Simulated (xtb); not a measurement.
xtb input (GFN1-xTB):

```bash
xtb mol.xyz --gfn 1 --sp --chrg 0 --uhf 2
```
mol.xyz:
```
3

C      0.69119723    -0.01856736    -0.29104200
N     -0.41966590     0.06230728     0.28767439
H     -1.20952209    -0.32474676    -0.26746878
```

Output:

```
-----------------------------------------------------------
     |                   =====================                   |
     |                           x T B                           |
     |                   =====================                   |
     |                         S. Grimme                         |
     |          Mulliken Center for Theoretical Chemistry        |
     |                    University of Bonn                     |
      -----------------------------------------------------------

   xtb is free software: you can redistribute it and/or modify it under
   the terms of the GNU Lesser General Public License as published by
   the Free Software Foundation, either version 3 of the License, or
   (at your option) any later version.

   xtb is distributed in the hope that it will be useful,
   but WITHOUT ANY WARRANTY; without even the implied warranty of
   MERCHANTABILITY or FITNESS FOR A PARTICULAR PURPOSE.  See the
   GNU Lesser General Public License for more details.

   Cite this work as:
   * C. Bannwarth, E. Caldeweyher, S. Ehlert, A. Hansen, P. Pracht,
     J. Seibert, S. Spicher, S. Grimme, WIREs Comput. Mol. Sci., 2020, 11,
     e01493. DOI: 10.1002/wcms.1493

   for GFN2-xTB:
   * C. Bannwarth, S. Ehlert and S. Grimme., J. Chem. Theory Comput., 2019,
     15, 1652-1671. DOI: 10.1021/acs.jctc.8b01176
   for GFN1-xTB:
   * S. Grimme, C. Bannwarth, P. Shushkov, J. Chem. Theory Comput., 2017,
     13, 1989-2009. DOI: 10.1021/acs.jctc.7b00118
   for GFN0-xTB:
   * P. Pracht, E. Caldeweyher, S. Ehlert, S. Grimme, ChemRxiv, 2019, preprint.
     DOI: 10.26434/chemrxiv.8326202.v1
   for GFN-FF:
   * S. Spicher and S. Grimme, Angew. Chem. Int. Ed., 2020, 59, 15665-15673.
     DOI: 10.1002/anie.202004239

   for ALPB and GBSA implicit solvation:
   * S. Ehlert, M. Stahn, S. Spicher, S. Grimme, J. Chem. Theory Comput.,
     2021, 17, 4250-4261. DOI: 10.1021/acs.jctc.1c00471

   for ddCOSMO and CPCM-X implicit solvation:
   * M. Stahn, S. Ehlert, S. Grimme, J. Phys. Chem. A,
     2023, XX, XXXX-XXXX. DOI: 10.1021/acs.jpca.3c04382

   for DFT-D4:
   * E. Caldeweyher, C. Bannwarth and S. Grimme, J. Chem. Phys., 2017,
     147, 034112. DOI: 10.1063/1.4993215
   * E. Caldeweyher, S. Ehlert, A. Hansen, H. Neugebauer, S. Spicher,
     C. Bannwarth and S. Grimme, J. Chem. Phys., 2019, 150, 154122.
     DOI: 10.1063/1.5090222
   * E. Caldeweyher, J.-M. Mewes, S. Ehlert and S. Grimme, Phys. Chem. Chem. Phys.
     2020, 22, 8499-8512. DOI: 10.1039/D0CP00502A

   for sTDA-xTB:
   * S. Grimme and C. Bannwarth, J. Chem. Phys., 2016, 145, 054103.
     DOI: 10.1063/1.4959605

   in the mass-spec context:
   * V. Asgeirsson, C. Bauer and S. Grimme, Chem. Sci., 2017, 8, 4879.
     DOI: 10.1039/c7sc00601b
   * J. Koopman and S. Grimme, ACS Omega 2019, 4, 12, 15120-15133.
     DOI: 10.1021/acsomega.9b02011

   for metadynamics refer to:
   * S. Grimme, J. Chem. Theory Comput., 2019, 155, 2847-2862
     DOI: 10.1021/acs.jctc.9b00143

   for SPH calculations refer to:
   * S. Spicher and S. Grimme, J. Chem. Theory Comput., 2021, 17, 1701-1714
     DOI: 10.1021/acs.jctc.0c01306

   for ONIOM refer to:
   * C. Plett, A. Katbashev, S. Ehlert, S. Grimme, M. Bursch,
     Phys. Chem. Chem. Phys., 2023, 25, 17860-17868. DOI: 10.1039/D3CP02178E

   for DIPRO refer to:
   * J. Kohn, N. Gildemeister, S. Grimme, D. Fazzi, A. Hansen,
     J. Chem. Phys., 2023, just accepted.

   for PTB refer to:
   * S. Grimme, M. Mueller, A. Hansen, J. Chem. Phys., 2023, 158, 124111.
     DOI: 10.1063/5.0137838

   with help from (in alphabetical order)
   P. Atkinson, C. Bannwarth, F. Bohle, G. Brandenburg, E. Caldeweyher
   M. Checinski, S. Dohm, S. Ehlert, S. Ehrlich, I. Gerasimov, C. Hölzer
   A. Katbashev, J. Kohn, J. Koopman, C. Lavigne, S. Lehtola, F. März, M. Müller,
   F. Musil, H. Neugebauer, J. Pisarek, C. Plett, P. Pracht, F. Pultar,
   J. Seibert, P. Shushkov, S. Spicher, M. Stahn, M. Steiner, T. Strunk,
   J. Stückrath, T. Rose, and J. Unsleber

   ID    Z sym.   atoms
    1    6 C      1
    2    7 N      2
    3    1 H      3

           -------------------------------------------------
          |                Calculation Setup                |
           -------------------------------------------------

           -------------------------------------------------
          |                 G F N 1 - x T B                 |
           -------------------------------------------------

        Reference                      10.1021/acs.jctc.7b00118
      * Hamiltonian:
        H0-scaling (s, p, d)           1.850000    2.250000    2.000000
        zeta-weighting                 0.000000
      * Dispersion:
        s8                             2.400000
        a1                             0.630000
        a2                             5.000000
        s9                             0.000000
      * Repulsion:
        kExp                           1.500000
        rExp                           1.000000
      * Coulomb:
        alpha                          2.000000
        third order                    atomic
        anisotropic                    false
      * Halogen bond correction:
        rad-scale                      1.300000
        damping                        0.440000

          ...................................................
          :                      SETUP                      :
          :.................................................:
          :  # basis functions                  10          :
          :  # atomic orbitals                  10          :
          :  # shells                            6          :
          :  # electrons                        10          :
          :  # halogen bonds                     0          :
          :  max. iterations                   250          :
          :  Hamiltonian                  GFN1-xTB          :
          :  restarted?                      false          :
          :  GBSA solvation                  false          :
          :  PC potential                    false          :
          :  electronic temp.          300.0000000     K    :
          :  accuracy                    1.0000000          :
          :  -> integral cutoff          0.2500000E+02      :
          :  -> integral neglect         0.1000000E-07      :
          :  -> SCF convergence          0.1000000E-05 Eh   :
          :  -> wf. convergence          0.2000000E-04 e    :
          :  Broyden damping             0.4000000          :
          :  net charge                          0          :
          :  unpaired electrons                  2          :
          ...................................................

 iter      E             dE          RMSdq      gap      omega  full diag
   1     -5.6456258 -0.564563E+01  0.720E+00    1.15       0.0  T
   2     -5.6466596 -0.103382E-02  0.441E+00    1.08       1.0  T
   3     -5.6426491  0.401054E-02  0.128E+00    1.13       1.0  T
   4     -5.6472463 -0.459720E-02  0.150E-01    1.08       1.0  T
   5     -5.6472779 -0.316358E-04  0.952E-03    1.09       6.1  T
   6     -5.6472782 -0.295178E-06  0.266E-04    1.09     216.7  T
   7     -5.6472782  0.306406E-09  0.438E-04    1.09     131.9  T
   8     -5.6472782 -0.468864E-09  0.104E-07    1.09  100000.0  T
   9     -5.6472782 -0.266454E-14  0.417E-08    1.09  100000.0  T

   *** convergence criteria satisfied after 9 iterations ***

         #    Occupation            Energy/Eh            Energy/eV
      -------------------------------------------------------------
         1        2.0000           -0.7633227             -20.7711
         2        2.0000           -0.5889562             -16.0263
         3        2.0000           -0.5115628             -13.9203
         4        2.0000           -0.4869673             -13.2511
         5        1.0000           -0.4338083             -11.8045
         6        1.0000           -0.3074075              -8.3650 (HOMO)
         7                         -0.2674832              -7.2786 (LUMO)
         8                         -0.1051362              -2.8609
         9                          0.2905199               7.9054
        10                          0.5994310              16.3113
      -------------------------------------------------------------
                  HL-Gap            0.0399243 Eh            1.0864 eV
             Fermi-level           -0.3739166 Eh          -10.1748 eV

 transition dipole moment (au) for excitation:           5           6
     X       Y       Z
  -0.3718  -0.1293  -0.1462  total (au/Debye):    0.420   1.067
 dE (eV)             :    3.440
 oscillator strength :  0.21013E-01

 SCC (total)                   0 d,  0 h,  0 min,  0.003 sec
 SCC setup                      ...        0 min,  0.000 sec (  4.046%)
 Dispersion                     ...        0 min,  0.000 sec (  1.697%)
 classical contributions        ...        0 min,  0.000 sec (  0.785%)
 integral evaluation            ...        0 min,  0.000 sec ( 14.090%)
 iterations                     ...        0 min,  0.001 sec ( 44.256%)
 molecular gradient             ...        0 min,  0.000 sec ( 13.327%)
 printout                       ...        0 min,  0.001 sec ( 21.429%)

         :::::::::::::::::::::::::::::::::::::::::::::::::::::
         ::                     SUMMARY                     ::
         :::::::::::::::::::::::::::::::::::::::::::::::::::::
         :: total energy              -5.588588603041 Eh    ::
         :: gradient norm              0.038169769430 Eh/a0 ::
         :: HOMO-LUMO gap              1.086396013884 eV    ::
         ::.................................................::
         :: SCC energy                -5.647278213935 Eh    ::
         :: -> electrostatic           0.009028462020 Eh    ::
         :: repulsion energy           0.059038279776 Eh    ::
         :: dispersion energy         -0.000348668882 Eh    ::
         :: halogen bond corr.         0.000000000000 Eh    ::
         :: add. restraining           0.000000000000 Eh    ::
         :: total charge               0.000000000000 e     ::
         :::::::::::::::::::::::::::::::::::::::::::::::::::::

           -------------------------------------------------
          |                Property Printout                |
           -------------------------------------------------

    * Orbital Energies and Occupations

         #    Occupation            Energy/Eh            Energy/eV
      -------------------------------------------------------------
         1        2.0000           -0.7633227             -20.7711
         2        2.0000           -0.5889562             -16.0263
         3        2.0000           -0.5115628             -13.9203
         4        2.0000           -0.4869673             -13.2511
         5        1.0000           -0.4338083             -11.8045
         6        1.0000           -0.3074075              -8.3650 (HOMO)
         7                         -0.2674832              -7.2786 (LUMO)
         8                         -0.1051362              -2.8609
         9                          0.2905199               7.9054
        10                          0.5994310              16.3113
      -------------------------------------------------------------
                  HL-Gap            0.0399243 Eh            1.0864 eV
             Fermi-level           -0.3739166 Eh          -10.1748 eV

  Mulliken/CM5 charges         n(s)   n(p)   n(d)
     1C     0.07766  0.16390   1.276  2.647  0.000
     2N    -0.29288 -0.55554   1.548  3.744  0.000
     3H     0.21522  0.39164   0.785  0.000  0.000

Wiberg/Mayer (AO) data.
largest (>0.10) Wiberg bond orders for each atom

 ---------------------------------------------------------------------------
     #   Z sym  total        # sym  WBO       # sym  WBO       # sym  WBO
Note: The following floating-point exceptions are signalling: IEEE_DENORMAL
normal termination of xtb
 ---------------------------------------------------------------------------
     1   6 C    2.405 --     2 N    2.314
     2   7 N    3.208 --     1 C    2.314     3 H    0.894
     3   1 H    0.984 --     2 N    0.894
 ---------------------------------------------------------------------------

Topologies differ in total number of bonds
Writing topology from bond orders to xtbtopo.mol

 dipole moment from electron density (au)
     X       Y       Z
  -0.2105  -0.2561  -0.4806  total (Debye):    1.484

           -------------------------------------------------
          | TOTAL ENERGY               -5.588588603041 Eh   |
          | GRADIENT NORM               0.038169769430 Eh/α |
          | HOMO-LUMO GAP               1.086396013884 eV   |
           -------------------------------------------------

------------------------------------------------------------------------
------------------------------------------------------------------------
 total:
 SCF:
```
